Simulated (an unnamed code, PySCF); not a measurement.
## Ladder of methods for the bulk modulus B0 of zinc-blende InP

Reference value: 72 GPa (measured, 0 K value with the zero-point phonon effect removed; as tabulated in Mejia-Rodriguez and Trickey (2018), arXiv:1807.09216).

Task: What do LDA, PBE, PBE-D3(BJ), MP2, CCSD give, and how far is each from the reference?

Result: 
| level (code) | value (GPa) | cell (Å³/atom) | error (%) |
|---|---|---|---|
| LDA (unnamed code) | 71.2 | 24.73 | -1.1 |
| PBE (unnamed code) | 59.5 | 26.45 | -17.4 |
| PBE-D3(BJ) (unnamed code) | 65.1 | 25.59 | -9.6 |
| MP2 (PySCF) | 69.8 ± 2 | 26.55 | -3.1 |
| CCSD (PySCF) | 68.5 ± 2 | 26.68 | -4.9 |

Once the reference is moved by up to 5.0 % (a margin picked here for doubts on the reference and the settings) and values within 1.7 % count as equal, the nearest can be LDA (-1.1 %), MP2 (-3.1 %) or CCSD (-4.9 %). Of all five levels PBE (-17.4 %) misses by most.

A ± on a computed value is a rough bar: the spread of its extrapolation, a floor set from checks against published values, or a statistical error. MP2 and CCSD here use pseudopotentials and leave the In 4d shell uncorrelated; the bars don't cover the errors from either. Each level is taken at its own relaxed cell. The unnamed code's density-functional and Hartree–Fock values are scalar-relativistic unless marked +SOC, with PAW data made under PBE.

Differences are worked out from the printed values.

The unnamed code is a first-principles code.
